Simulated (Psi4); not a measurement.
# C3H6O (propionaldehyde): HF/cc-pVTZ-DK (sfX2C, density fitting, sweep point 2)

What is the vertical singlet–triplet gap of C3H6O (propionaldehyde) at HF/cc-pVTZ-DK (sfX2C, density fitting, sweep point 2)? Input form: a Python script.

Program for the calculation: Psi4 1.11.

**Experimental background.**

Propanal, $\mathrm{C_3H_6O}$: measurements on the syn conformer, with gauche for comparison

Millimetre and submillimetre spectroscopy of commercial propanal vapour at about 2 Pa gives the rotational constants of both conformers. For syn, the lower in energy, the vibrational ground state has $A = 16669.62642 \pm 0.00015$, $B = 5893.503711 \pm 0.000049$ and $C = 4598.982111 \pm 0.000048$ MHz, in Watson's A reduction and with one-standard-deviation uncertainties [1]. For gauche, the constants are $A = 26250.664 \pm 0.015$, $B = 4314.9205 \pm 0.0012$ and $C = 4148.0185 \pm 0.0012$ MHz; these are means over the two ground-state substates, fitted in the S reduction [1]. Zero-point motion separates all these constants from those of a static equilibrium geometry by far more than the fit uncertainties, typically by something of the order of 1%.

Stark-effect measurements, quoted from earlier work, give syn dipole components of 1.71 D along the $a$ axis and 1.85 D along $b$; the $c$ component vanishes by the $C_S$ symmetry [1]. The $a$ component of gauche, also an earlier result, is $2.645 \pm 0.005$ D [1]. Each component refers to the principal axes of its own conformer, so the two $a$ values are not rival measurements of one quantity.

Far-infrared spectroscopy, again earlier work, places the first excited aldehyde torsion of syn $135.1\ \mathrm{cm^{-1}}$ above the ground state, and the first excited methyl torsion at $219.9\ \mathrm{cm^{-1}}$ [1]. The methyl-torsion assignments of syn and gauche were interchanged between one earlier study and another [1].

Reflection-absorption infrared spectroscopy of propanal ice exposed to hydrogen atoms at 10 K, followed through an annealing series, shows a band at $860\ \mathrm{cm^{-1}}$ assigned to the $\mathrm{CH_3}$ rocking mode of propanal [2]. This value belongs to the condensed phase, not to the free molecule.

Sources

[1] "Millimeter and Submillimeter Wave Spectroscopy of Propanal" (2017, arXiv:1707.02148)
[2] "Formation of interstellar propanal and 1-propanol ice: a pathway involving solid-state CO hydrogenation" (2019, arXiv:1905.07801)

This is context; the session makes no direct comparison.

## 1. The molecule

The species is C3H6O (10 atoms), meant as a singlet with charge 0. As SMILES, `CCC=O`. The coordinates come from a PBE0-D4/def2-TZVP relaxation. This is one conformer, not always the lowest.

Bond lengths: C1–C2 1.524 Å, C2–C3 1.499 Å, C3–O4 1.200 Å, C1–H5 1.091 Å, C1–H6 1.093 Å, C1–H7 1.092 Å, C2–H8 1.091 Å, C2–H9 1.098 Å, C3–H10 1.115 Å. Some angles: C1–C2–C3 111.5°, C2–C3–O4 125.2°, C1–C2–H8 112.1°, C1–C2–H9 109.4°, C3–C2–H8 108.7°, C3–C2–H9 106.9°, C2–C1–H5 110.8°, C2–C1–H6 111.3°, C2–C1–H7 111.1°, C2–C3–H10 114.5°.

## 2. A single-point energy at HF/cc-pVTZ-DK (sfX2C, density fitting, sweep point 2)

Contents of job.py:

```python
import psi4

psi4.set_memory('1600 MB')
psi4.set_num_threads(1)
psi4.core.set_output_file('c3h6o.out', False)

geom = psi4.geometry("""
0 1
C     -0.707700     0.551310     0.734520
C      0.009990    -0.611320     0.059310
C      0.904630    -0.138160    -1.046290
O      0.876860    -0.536860    -2.177460
H     -1.291210     0.203260     1.587990
H      0.002580     1.297550     1.100060
H     -1.389300     1.048470     0.041120
H     -0.687970    -1.346680    -0.344940
H      0.650120    -1.119310     0.792320
H      1.632020     0.651720    -0.746620
units angstrom
symmetry c1
""")

psi4.set_options(dict(puream=True, scf_type='df', relativistic='x2c'))

E, wfn = psi4.energy('hf/cc-pVTZ-DK', molecule=geom, return_wfn=True)
print(f'hf/cc-pVTZ-DK energy: {E:.10f} Eh')
```

Started as:

```console
$ python job.py
```

c3h6o.out:

```text
[...]
  Running in c1 symmetry.
[...]
  Nuclear repulsion =  117.065189229415580
[...]
  Multiplicity = 1
[...]
  Nalpha       = 16
  Nbeta        = 16
[...]
    Number of basis functions: 204
[...]
    WARNING: The X2C and Dirac Hamiltonians have substatially different eigenvalues!
             This is probably caused by the recontraction of the basis set.
[...]
   @DF-RHF iter   1:  -191.97673202648957   -6.55291e-01   2.53479e-03 ADIIS/DIIS
[...]
   @DF-RHF iter   9:  -192.11789544872528   -8.81634e-08   2.22320e-07 DIIS
[...]
    Orbital Energies [Eh]
    ---------------------
    Doubly Occupied:
       1A    -20.570005     2A    -11.332369     3A    -11.246841
       4A    -11.240899     5A     -1.398038     6A     -1.070897
       7A     -0.904804     8A     -0.791719     9A     -0.672728
      10A     -0.641513    11A     -0.615816    12A     -0.566273
      13A     -0.542381    14A     -0.516169    15A     -0.494664
      16A     -0.417263
[...]
  @DF-RHF Final Energy:  -192.11789544872528
   => Energetics <=
    Nuclear Repulsion Energy =            117.0651892294155800
    One-Electron Energy =                -492.3214255922850953
    Two-Electron Energy =                 183.1383409141442371
    Total Energy =                       -192.1178954487252781
[...]
 Multipole Moments:
 ------------------------------------------------------------------------------------
     Multipole            Electronic (a.u.)      Nuclear  (a.u.)        Total (a.u.)
 ------------------------------------------------------------------------------------
 L = 1.  Multiply by 2.5417464519 to convert [e a0] to [Debye]
 Dipole X            :          2.3463912           -2.5070238           -0.1606326
 Dipole Y            :         -1.3718823            1.6781504            0.3062681
 Dipole Z            :         -4.4813296            5.7019144            1.2205848
 Magnitude           :                                                    1.2686332
[...]
```

On the terminal:

```text
hf/cc-pVTZ-DK energy: -192.1178954487 Eh
```

Wall time 5.1 s (1 thread of Intel Xeon at 2.70GHz, shared host); peak memory 0.35 GiB.

## 3. The triplet, same level

Contents of run.py:

```python
import psi4

psi4.set_memory(1600000000)
psi4.set_num_threads(1)
psi4.core.set_output_file('run.log', False)

m = psi4.geometry("""
0 3
C     -0.707700     0.551310     0.734520
C      0.009990    -0.611320     0.059310
C      0.904630    -0.138160    -1.046290
O      0.876860    -0.536860    -2.177460
H     -1.291210     0.203260     1.587990
H      0.002580     1.297550     1.100060
H     -1.389300     1.048470     0.041120
H     -0.687970    -1.346680    -0.344940
H      0.650120    -1.119310     0.792320
H      1.632020     0.651720    -0.746620
symmetry c1
""")

psi4.set_options({
    'basis': 'cc-pVTZ-DK',
    'reference': 'uhf',
    'puream': True,
    'scf_type': 'df',
    'maxiter': 100,
    'relativistic': 'x2c',
})

e = psi4.energy('hf')
print(f'total energy {e:.8f} hartree = {e * 27.211386:.5f} eV')
```

Started as:

```console
$ python run.py
```

run.log:

```text
[...]
  Running in c1 symmetry.
[...]
  Nuclear repulsion =  117.065189229415580
[...]
  Multiplicity = 3
[...]
  Nalpha       = 17
  Nbeta        = 15
[...]
    Number of basis functions: 204
[...]
    WARNING: The X2C and Dirac Hamiltonians have substatially different eigenvalues!
             This is probably caused by the recontraction of the basis set.
[...]
   @DF-UHF iter   1:  -191.83300019149823   -5.11560e-01   2.24198e-03 DIIS/ADIIS
[...]
   @DF-UHF iter  11:  -192.00834007828826   -1.51846e-07   5.94825e-07 DIIS
[...]
   @S^2 Observed:                2.019669499E+00
[...]
    Orbital Energies [Eh]
    ---------------------
    Alpha Occupied:
       1A    -20.663769     2A    -11.254009     3A    -11.246962
       4A    -11.225317     5A     -1.510760     6A     -1.065035
       7A     -0.911031     8A     -0.822397     9A     -0.743892
      10A     -0.697200    11A     -0.681301    12A     -0.610610
      13A     -0.559785    14A     -0.529998    15A     -0.503222
      16A     -0.476734    17A     -0.269403
    Alpha Virtual:
      18A      0.144507    19A      0.171919    20A      0.184464
      21A      0.206810    22A      0.225796    23A      0.231877
      24A      0.293322    25A      0.308524    26A      0.361315
[...]
  @DF-UHF Final Energy:  -192.00834007828826
   => Energetics <=
    Nuclear Repulsion Energy =            117.0651892294155800
    One-Electron Energy =                -492.1195654691414916
    Two-Electron Energy =                 183.0460361614376552
    Total Energy =                       -192.0083400782882563
  UHF NO Occupations:
  HONO-2 :   15  A 1.9970053
  HONO-1 :   16  A 1.0000000
[...]
 Multipole Moments:
 ------------------------------------------------------------------------------------
     Multipole            Electronic (a.u.)      Nuclear  (a.u.)        Total (a.u.)
 ------------------------------------------------------------------------------------
 L = 1.  Multiply by 2.5417464519 to convert [e a0] to [Debye]
 Dipole X            :          2.4376674           -2.5070238           -0.0693564
 Dipole Y            :         -1.5593008            1.6781504            0.1188496
 Dipole Z            :         -5.1984226            5.7019144            0.5034918
 Magnitude           :                                                    0.5219574
[...]
```

On the terminal:

```text
total energy -192.00834008 hartree = -5224.81306 eV
```

Wall time 6.6 s (1 thread of Intel Xeon at 2.70GHz, shared host); peak memory 0.35 GiB.

## 4. Summary of results

At HF/cc-pVTZ-DK (sfX2C, density fitting, sweep point 2):

```
                                        quantity          value
                           singlet: total energy  -192.11790 Eh
                          singlet: dipole moment         3.22 D
                            singlet: HOMO energy      -11.35 eV
                            singlet: LUMO energy        3.41 eV
                          singlet: HOMO–LUMO gap       14.77 eV
                           triplet: total energy  -192.00834 Eh
                          triplet: dipole moment         1.33 D
     triplet: HOMO energy (highest over α and β)       -7.33 eV
      triplet: LUMO energy (lowest over α and β)        1.76 eV
                                   triplet: ⟨S²⟩          2.020
vertical energy of the triplet above the singlet       2.981 eV
```

**Reading.** At this shape the triplet lies 2.98 eV (69 kcal/mol) above the singlet.
